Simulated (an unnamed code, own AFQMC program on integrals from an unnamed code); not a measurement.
# CHSi (doublet): AFQMC on the coupled-cluster ladder at distance Si1–C2 = 4.450 Å, 6-31G, part 2 of 2

unnamed code, Gaussian basis, and an in-house AFQMC program on its integrals; all values are calculated; 6-31G, frozen cores. The steps go on from the part before.

## (13) Phaseless AFQMC, CISD trial on UHF

It reads the integrals that the CCSD(T) run on this determinant wrote.

Started as:

```sh
afqmc ham --method phaseless --trial cisd --walkers 4000 --populations 20 --least-time 60 --time-step 0.005 --steps-per-block 50 --equilibration-blocks 40 --max-blocks 4000 --target-error 0.00036 --factor-cut 1e-05 --start spin_pure --seed 9597 --release-times 0.24,0.51,0.99,1.62,2.4 --release-step 0.03 --release-every 3 --taylor-order 6
```

Log:

```text
orbitals 18  electrons 5 4  factors 85 of 299
reference energy -327.08144971 Eh
CCSD correlation -0.08649812 Eh in 22 cycles, weight of the determinant in the CISD state 0.9264
energy of the start -327.167560 Eh
 block  time / (1/Eh)  mean weight  energy / Eh
     1     0.250  1.0001  -327.167083
     2     0.500  1.0000  -327.167216
     3     0.750  1.0000  -327.167463
     4     1.000  1.0000  -327.167759
     5     1.250  0.9998  -327.167959
     6     1.500  1.0000  -327.168114
     7     1.750  0.9999  -327.168239
     8     2.000  1.0001  -327.168411
     9     2.250  1.0001  -327.168526
    10     2.500  0.9999  -327.168742
    11     2.750  0.9999  -327.168632
    13     3.250  1.0001  -327.168857
    15     3.750  0.9997  -327.168930
    17     4.250  1.0000  -327.168978
    19     4.750  0.9999  -327.168920
    21     5.250  1.0000  -327.168869
    23     5.750  0.9999  -327.168864
    25     6.250  0.9999  -327.168899
    27     6.750  1.0001  -327.168873
    29     7.250  0.9999  -327.168849
    31     7.750  1.0001  -327.168774
    33     8.250  1.0001  -327.168834
    35     8.750  0.9997  -327.169265
    37     9.250  1.0000  -327.169109
    39     9.750  0.9999  -327.168939
    41    10.250  1.0001  -327.169252
    43    10.750  1.0002  -327.168925
    45    11.250  1.0000  -327.169012
    47    11.750  0.9997  -327.169111
    49    12.250  1.0000  -327.169032
    51    12.750  0.9999  -327.169133
    53    13.250  1.0002  -327.169030
    55    13.750  0.9999  -327.169098
    57    14.250  1.0002  -327.169025
    59    14.750  1.0001  -327.169208
    61    15.250  0.9998  -327.169293
    63    15.750  0.9999  -327.168795
    65    16.250  1.0003  -327.168651
    67    16.750  0.9998  -327.168975
    69    17.250  1.0002  -327.168931
    71    17.750  1.0000  -327.168769
    73    18.250  1.0001  -327.169304
    75    18.750  0.9996  -327.169338
    77    19.250  1.0002  -327.169078
    79    19.750  1.0002  -327.169122
    81    20.250  1.0001  -327.168978
    83    20.750  1.0000  -327.168557
    85    21.250  1.0000  -327.169050
    87    21.750  0.9998  -327.168869
    89    22.250  1.0002  -327.169213
error from the spread of 20 populations
released: time / (1/Eh)  energy / Eh  error  mean overlap
  0.24  -327.169008  0.000131  1.0011
  0.51  -327.169163  0.000066  0.9990
  0.99  -327.169177  0.000045  1.0014
  1.62  -327.169244  0.000046  0.9956
  2.40  -327.169110  0.000056  1.0034
energy -327.169046 +/- 0.000056 Eh
```

Energy -8902.7233 ± 0.0015 eV. Caveats: constraint bias not in the error.

## (14) CCSD(T) on ROHF

in.yaml

```yaml
crystal:
  periodic: [false, false, false]
  atoms:
    - {symbol: Si, position_ang: [0.000000, 0.000000, 3.326474]}
    - {symbol: C, position_ang: [0.000000, 0.000000, -1.123526]}
    - {symbol: H, position_ang: [0.000000, 0.000000, -2.202949]}
basis:
  gaussian: {orbitals: 6-31G}
magnetization: {spin_polarized: false, initial_magnetization: 1}
correlation: {method: ccsd_t, electrons: outside_noble_gas, hamiltonian_folder: ham}
```

Started as:

```sh
dft run in.yaml --threads 1 --pin off --events-out ev --progress --plain --max-ram 16896MiB --backend cuda --devices 0, --max-vram 18GiB
```

Log, shortened:

```text
Functional definition: HF
  name "HF"
  cite "Fock, Z. Phys. 61, 126 (1930) doi:10.1007/BF01340294"
  parent pbe
[...]
299 factors; integrals over basis functions are off by at most 3.2e-4 eV
[...]
mean field -8898.70376304 eV, -327.0213315338 hartree, gradient 5.5e-9 eV, S^2 0.750000; 19 other end points of the search recorded, 0 dependent functions left out
[...]
determinant -8898.70376304 eV, -327.0213315338 hartree, with singles and doubles -8901.54201431 eV, -327.1256353439 hartree
determinant -8898.69237919 eV, -327.0209131847 hartree, with singles and doubles -8901.53416694 eV, -327.1253469586 hartree
determinant -8898.51286587 eV, -327.0143161919 hartree, with singles and doubles -8901.38826697 eV, -327.1199852335 hartree
determinant -8895.72625194 eV, -326.9119100191 hartree, with singles and doubles -8901.29696206 eV, -327.1166298400 hartree
[...]
determinant -8895.72625194 eV, -326.9119100191 hartree, with singles and doubles -8902.41565414 eV, -327.1577410157 hartree
determinant -8889.86383078 eV, -326.6964700150 hartree, with singles and doubles -8902.61786024 eV, -327.1651719529 hartree
unrestricted determinant -8900.84499633 eV, -327.1000204059 hartree, S^2 2.7492
6 core orbitals not correlated: weight in the atoms' cores, before any rotation towards them, 1.000 or more for the frozen orbitals, at most 0.000 for the correlated occupied ones
reference -8889.86383078 eV, -326.6964700150 hartree; 5, 4 occupied and 13, 14 virtual orbitals, 299 factors
second order -16.46612955 eV of doubles, -0.18050377 eV of singles
cycle   1  -12.75404056 eV  change   -1.1e-5 eV  update   1.3e-6
[...]
cycle   3  -12.75403191 eV  change   -2.5e-6 eV  update   7.6e-7
perturbative correction -0.05358948 eV, -0.0019693769 hartree
WARN: these amplitudes may be one of several solutions (largest doubles amplitude 0.08, level shift 9.63 eV)
Total energy: -8902.67145217 eV, -327.1671414197 hartree
```

Wall time 27 s (1 × NVIDIA H100 80GB HBM3 with 1 thread of AMD EPYC 7R13 (Zen 3), shared host); peak host memory 1.5 GiB.

From the report: correlation -12.8076 eV; T1 0.469; largest double amplitude 0.08. The report flags that the cluster equations may have other roots.

This run also writes the integrals to the folder ham.

## (15) Full CI in the symmetry of the determinant

in.yaml: that of step 14 with these lines changed.

```diff
@@ -7,4 +7,4 @@
 basis:
-  gaussian: {orbitals: 6-31G}
+  gaussian: {orbitals: 6-31G, occupation: {up: {"A1": 7, "B1": 2, "B2": 2}, down: {"A1": 6, "B1": 2, "B2": 2}}}
 magnetization: {spin_polarized: false, initial_magnetization: 1}
-correlation: {method: ccsd_t, electrons: outside_noble_gas, hamiltonian_folder: ham}
+correlation: {method: fci, electrons: outside_noble_gas}
```

The command is unchanged.

Log, shortened:

```text
Functional definition: HF
  name "HF"
  cite "Fock, Z. Phys. 61, 126 (1930) doi:10.1007/BF01340294"
  parent pbe
[...]
480 factors; integrals over basis functions are off by at most 5.9e-8 eV
[...]
mean field -8895.29602580 eV, -326.8960995000 hartree, gradient 2.3e-6 eV, S^2 0.750000; 0 other end points of the search recorded, 0 dependent functions left out
[...]
unrestricted determinant -8899.87512140 eV, -327.0643781594 hartree, S^2 2.0647
6 core orbitals not correlated: weight in the atoms' cores, before any rotation towards them, 1.000 or more for the frozen orbitals, at most 0.000 for the correlated occupied ones
reference -8895.29602580 eV, -326.8960995000 hartree; 5, 4 occupied and 13, 14 virtual orbitals, 480 factors
state -8902.63869782 eV, -327.1659377195 hartree
Total energy: -8902.63869782 eV, -327.1659377195 hartree
```

Run time: 9 s. Hardware: 1 × NVIDIA H100 80GB HBM3 with 1 thread of AMD EPYC 7R13 (Zen 3), shared host; peak host memory 1.5 GiB.

From the report: 6,551,776 determinants, symmetry A1.

## (16) Full CI

in.yaml

```yaml
hamiltonian:
  integrals:
    folder: ../ham
correlation: {method: fci}
```

Launched as before.

Log:

```text
Functional definition: HF
  name "HF"
  cite "Fock, Z. Phys. 61, 126 (1930) doi:10.1007/BF01340294"
  parent pbe
  exchange = exact_x
  correlation = 0
reference -8889.86383078 eV, -326.6964700150 hartree; 5, 4 occupied and 13, 14 virtual orbitals, 299 factors
state -8902.72593024 eV, -327.1691434521 hartree
Total energy: -8902.72593024 eV, -327.1691434521 hartree
```

Run time: 37 s. Hardware: 1 × NVIDIA H100 80GB HBM3 with 1 thread of AMD EPYC 7R13 (Zen 3), shared host; peak host memory 1.5 GiB.

From the report: 6,554,240 determinants.

## (17) CCSDT(Q) on ROHF

in.yaml

```yaml
crystal:
  periodic: [false, false, false]
  atoms:
    - {symbol: Si, position_ang: [0.000000, 0.000000, 3.326474]}
    - {symbol: C, position_ang: [0.000000, 0.000000, -1.123526]}
    - {symbol: H, position_ang: [0.000000, 0.000000, -2.202949]}
basis:
  gaussian: {orbitals: 6-31G}
magnetization: {spin_polarized: false, initial_magnetization: 1}
correlation: {method: ccsdt_q, electrons: outside_noble_gas}
```

Launched as before.

Log, shortened:

```text
Functional definition: HF
  name "HF"
  cite "Fock, Z. Phys. 61, 126 (1930) doi:10.1007/BF01340294"
  parent pbe
[...]
480 factors; integrals over basis functions are off by at most 5.9e-8 eV
[...]
mean field -8898.70375154 eV, -327.0213311109 hartree, gradient 9.4e-9 eV, S^2 0.750000; 20 other end points of the search recorded, 0 dependent functions left out
[...]
determinant -8898.70375154 eV, -327.0213311109 hartree, with singles and doubles -8901.54199308 eV, -327.1256345639 hartree
determinant -8898.69236869 eV, -327.0209127989 hartree, with singles and doubles -8901.53414977 eV, -327.1253463274 hartree
determinant -8898.51287029 eV, -327.0143163547 hartree, with singles and doubles -8901.38825421 eV, -327.1199847645 hartree
determinant -8895.72623704 eV, -326.9119094715 hartree, with singles and doubles -8901.29694687 eV, -327.1166292817 hartree
[...]
determinant -8895.72623704 eV, -326.9119094715 hartree, with singles and doubles -8902.41564411 eV, -327.1577406469 hartree
determinant -8889.86383561 eV, -326.6964701925 hartree, with singles and doubles -8902.61786482 eV, -327.1651721210 hartree
unrestricted determinant -8900.84500050 eV, -327.1000205588 hartree, S^2 2.7492
6 core orbitals not correlated: weight in the atoms' cores, before any rotation towards them, 1.000 or more for the frozen orbitals, at most 0.000 for the correlated occupied ones
reference -8889.86383561 eV, -326.6964701925 hartree; 5, 4 occupied and 13, 14 virtual orbitals, 480 factors
second order -16.46619999 eV of doubles, -0.18050451 eV of singles
cycle   1  -12.75403837 eV  change   -9.2e-6 eV  update   1.4e-2
[...]
cycle 111  -12.77502185 eV  change    1.9e-7 eV  update   1.4e-7
perturbative correction -0.00621467 eV, -0.0002283850 hartree
WARN: the results are in doubt because among natural orbitals the method converges to other amplitudes
Total energy: -8902.64507214 eV, -327.1661719715 hartree
In doubt: among natural orbitals the method converges to other amplitudes
```

Wall time 17 s (1 × NVIDIA H100 80GB HBM3 with 1 thread of AMD EPYC 7R13 (Zen 3), shared host); peak host memory 1.5 GiB.

From the report: correlation -12.7812 eV; T1 0.467; largest double amplitude 0.08. The program marks this result as in doubt; its last lines say why.

## (18) CCSDTQ on ROHF

in.yaml: that of step 17 with these lines changed.

```diff
@@ -9,2 +9,2 @@
 magnetization: {spin_polarized: false, initial_magnetization: 1}
-correlation: {method: ccsdt_q, electrons: outside_noble_gas}
+correlation: {method: ccsdtq, electrons: outside_noble_gas}
```

Same command.

Log:

```text
Functional definition: HF
  name "HF"
  cite "Fock, Z. Phys. 61, 126 (1930) doi:10.1007/BF01340294"
  parent pbe
  exchange = exact_x
  correlation = 0
480 factors; integrals over basis functions are off by at most 5.9e-8 eV
mean field evaluation 1: about -8872.3298 eV, gradient 4.0e1 eV
mean field evaluation 2: about -8872.3300 eV, gradient 4.0e1 eV
mean field evaluation 4: about -8895.2342 eV, gradient 9.1e0 eV
mean field evaluation 8: about -8895.2343 eV, gradient 9.1e0 eV
mean field evaluation 16: about -8895.7262 eV, gradient 3.0e-6 eV
mean field evaluation 32: about -8898.6924 eV, gradient 1.2e-2 eV
mean field evaluation 64: about -8898.7037 eV, gradient 2.8e-2 eV
mean field evaluation 96: about -8898.5129 eV, gradient 3.7e-4 eV
mean field evaluation 128: about -8898.7028 eV, gradient 1.8e-2 eV
mean field evaluation 160: about -8898.6924 eV, gradient 9.7e-7 eV
mean field evaluation 192: about -8890.8189 eV, gradient 6.6e-1 eV
mean field evaluation 224: about -8898.5129 eV, gradient 2.2e-6 eV
mean field evaluation 256: about -8898.6927 eV, gradient 1.0e-1 eV
mean field evaluation 288: about -8895.2960 eV, gradient 2.0e-3 eV
mean field evaluation 320: about -8895.2713 eV, gradient 1.4e-3 eV
mean field evaluation 352: about -8894.5428 eV, gradient 4.2e0 eV
mean field evaluation 384: about -8898.6432 eV, gradient 2.7e0 eV
mean field evaluation 416: about -8898.5129 eV, gradient 2.0e-2 eV
mean field evaluation 448: about -8895.2960 eV, gradient 1.8e-3 eV
mean field evaluation 480: about -8893.3195 eV, gradient 6.4e-1 eV
mean field evaluation 512: about -8893.2625 eV, gradient 4.2e0 eV
mean field evaluation 544: about -8892.0582 eV, gradient 2.1e-3 eV
mean field evaluation 576: about -8890.6873 eV, gradient 2.8e0 eV
mean field evaluation 608: about -8898.7042 eV, gradient 7.2e-2 eV
mean field evaluation 640: about -8895.2713 eV, gradient 2.0e-3 eV
mean field evaluation 672: about -8893.0627 eV, gradient 1.6e0 eV
mean field evaluation 704: about -8898.6093 eV, gradient 3.8e0 eV
mean field evaluation 736: about -8898.6923 eV, gradient 1.0e-1 eV
mean field evaluation 768: about -8895.2713 eV, gradient 2.3e-3 eV
mean field evaluation 800: about -8895.2960 eV, gradient 5.9e-3 eV
mean field evaluation 832: about -8898.6936 eV, gradient 2.9e-2 eV
mean field -8898.70375154 eV, -327.0213311109 hartree, gradient 9.4e-9 eV, S^2 0.750000; 20 other end points of the search recorded, 0 dependent functions left out
[... 12 lines left out ...]
determinant -8898.70375154 eV, -327.0213311109 hartree, with singles and doubles -8901.54199308 eV, -327.1256345639 hartree
determinant -8898.69236869 eV, -327.0209127989 hartree, with singles and doubles -8901.53414977 eV, -327.1253463274 hartree
determinant -8898.51287029 eV, -327.0143163547 hartree, with singles and doubles -8901.38825421 eV, -327.1199847645 hartree
determinant -8895.72623704 eV, -326.9119094715 hartree, with singles and doubles -8901.29694687 eV, -327.1166292817 hartree
determinant -8895.29602580 eV, -326.8960995000 hartree, with singles and doubles -8898.14468495 eV, -327.0007857928 hartree
determinant -8895.27131500 eV, -326.8951913947 hartree, with singles and doubles -8898.12448911 eV, -327.0000436095 hartree
determinant -8895.26863663 eV, -326.8950929663 hartree, with singles and doubles -8898.07089796 eV, -326.9980741709 hartree
determinant -8889.86383561 eV, -326.6964701925 hartree, with singles and doubles -8898.37244224 eV, -327.0091557190 hartree
determinant -8898.70375154 eV, -327.0213311109 hartree, with no singles and doubles
determinant -8898.69236869 eV, -327.0209127989 hartree, with singles and doubles -8901.56171863 eV, -327.1263594645 hartree
determinant -8898.51287029 eV, -327.0143163547 hartree, with singles and doubles -8901.42605725 eV, -327.1213740007 hartree
determinant -8895.72623704 eV, -326.9119094715 hartree, with singles and doubles -8902.41564411 eV, -327.1577406469 hartree
determinant -8889.86383561 eV, -326.6964701925 hartree, with singles and doubles -8902.61786482 eV, -327.1651721210 hartree
unrestricted determinant -8900.84500050 eV, -327.1000205588 hartree, S^2 2.7492
6 core orbitals not correlated: weight in the atoms' cores, before any rotation towards them, 1.000 or more for the frozen orbitals, at most 0.000 for the correlated occupied ones
[... 1 line left out ...]
second order -16.46619999 eV of doubles, -0.18050451 eV of singles
[... 299 lines left out ...]
the amplitudes didn't converge, or were refused; trying again from first-order amplitudes
[... 299 lines left out ...]
Error: not converged in 300 cycles: update norm 2.012e-3, energy change 1.811e-2 eV, smallest ratio of the change in the update to the step in singles and doubles: 1.5e-4
```

It took 2.9 min on 1 × NVIDIA H100 80GB HBM3 with 1 thread of AMD EPYC 7R13 (Zen 3), shared host; peak host memory 1.5 GiB.

The run did not converge; it gives no energy for the table.

## (19) Phaseless AFQMC, first-order trial on ROHF (settings varied)

It reads the integrals that the CCSD(T) run on this determinant wrote.

Started as:

```sh
afqmc ham --method phaseless --trial mp1 --walkers 40 --populations 1 --least-time 40 --time-step 0.005 --steps-per-block 5 --equilibration-blocks 120 --max-blocks 1600 --target-error 0.00144 --factor-cut 1e-06 --start determinant --seed 2675 --release-times 0.3,0.6,0.9,1.2 --release-step 0.1 --release-every 40 --taylor-order 6
```

Log:

```text
orbitals 18  electrons 5 4  factors 95 of 299
reference energy -326.69647002 Eh
CCSD correlation -0.46940558 Eh in 130 cycles, weight of the determinant in the CISD state 0.1140
energy of the start -327.301568 Eh
 block  time / (1/Eh)  mean weight  energy / Eh
     1     0.025  1.0000  -327.290043
     2     0.050  0.9972  -327.275320
     3     0.075  1.0000  -327.264483
     4     0.100  0.9981  -327.248870
     5     0.125  0.9975  -327.241904
     6     0.150  0.9991  -327.220878
     7     0.175  0.9990  -327.219567
     8     0.200  0.9984  -327.200250
     9     0.225  1.0003  -327.190743
    10     0.250  0.9985  -327.192104
    38     0.950  0.9973  -327.049931
    75     1.875  0.9976  -327.012637
   112     2.800  0.9998  -327.104524
   149     3.725  0.9979  -327.047687
   186     4.650  1.0013  -327.021116
   223     5.575  1.0014  -327.086704
   260     6.500  1.0011  -326.975882
   297     7.425  1.0015  -326.887994
   334     8.350  1.0018  -327.027555
   371     9.275  0.9971  -326.875845
   408    10.200  1.0023  -327.062744
   445    11.125  1.0011  -326.957348
   482    12.050  1.0009  -327.001250
   519    12.975  1.0021  -326.960701
   556    13.900  1.0054  -326.840176
   593    14.825  1.0014  -326.904826
   630    15.750  1.0029  -326.873723
   667    16.675  1.0000  -326.807984
   704    17.600  1.0069  -327.104758
   741    18.525  1.0037  -326.982509
   778    19.450  1.0005  -326.926573
   815    20.375  1.0048  -327.054256
   852    21.300  0.9915  -327.178864
   889    22.225  1.0004  -326.998316
   926    23.150  0.9984  -326.911857
   963    24.075  1.0038  -326.981885
  1000    25.000  1.0016  -326.783823
  1037    25.925  1.0060  -326.873173
  1074    26.850  1.0073  -326.804191
  1111    27.775  0.9990  -326.958387
  1148    28.700  1.0110  -326.874696
  1185    29.625  1.0052  -327.045505
  1222    30.550  0.9961  -326.915772
  1259    31.475  1.0021  -326.946662
  1296    32.400  1.0033  -326.993931
  1333    33.325  1.0044  -326.982841
  1370    34.250  0.9977  -326.961407
  1407    35.175  1.0007  -327.019841
  1444    36.100  1.0008  -326.930792
  1481    37.025  0.9979  -326.974564
  1518    37.950  1.0013  -326.933398
blocks merged  error / Eh  count
     1  0.002490  1398
     2  0.003336  699
     4  0.004478  349
     8  0.005934  174
    16  0.007818  87
    32  0.010163  43
    64  0.012047  21
   128  0.014536  10
released: time / (1/Eh)  energy / Eh  error  mean overlap
  0.30  -326.987246  0.014894  1.0159
  0.60  -327.049988  0.019396  1.0139
  0.90  -298.449032  28.580925  1.0809
  1.20  -327.056074  0.027449  1.1060
energy -326.947450 +/- 0.012047 Eh
```

Hardware: 1 × NVIDIA H100 80GB HBM3 with 2 threads of AMD EPYC 7R13 (Zen 3), shared host.

Energy -8896.6934 ± 0.3278 eV. The run doesn't count as converged. Caveats: constraint bias not in the error; error above the target; other roots. The error still grows with block length (0.2765 to 0.3956 eV), so the bar may be too small.

## (20) AFQMC on the ladder

The full CI on restricted orbitals is not used as the yardstick for these unrestricted rows.

On the UHF determinant, counted from CCSDT(Q) (a yardstick, not exact):

| level | energy (eV) | from CCSDT(Q) (kcal/mol) | statistical error (kcal/mol) |
| --- | --- | --- | --- |
| HF | -8900.3397 | +55.05 |  |
| MP2 | -8901.9377 | +18.19 |  |
| CCSD | -8902.6934 | +0.77 |  |
| CCSD(T) | -8902.7172 | +0.22 |  |
| CCSDT(Q) | -8902.7268 | 0.00 |  |
| Phaseless AFQMC, CISD trial, step 0.005, 4000 walkers | -8902.7233 | +0.08 | 0.04 |

The functionals' totals stand on their own zeros and serve differences with other points: PBE -8914.540 eV; r2SCAN -8918.692 eV; PBE0 -8915.540 eV; B3LYP -8920.949 eV; wB97M-V -8919.302 eV; B2PLYP -8915.240 eV.

## (21) What came out

This closing draws on all 2 parts.

```
                                        quantity                  value
                    CCSD(T) on UHF from CCSDT(Q)         +0.22 kcal/mol
Phaseless AFQMC, CISD trial on UHF from CCSDT(Q)  +0.08 ± 0.04 kcal/mol
```

On UHF the phaseless walk with the CISD trial lies +0.08 kcal/mol from CCSDT(Q), within three error bars. Error bars are statistical and leave out the constraint, the time step and what remains of the start.
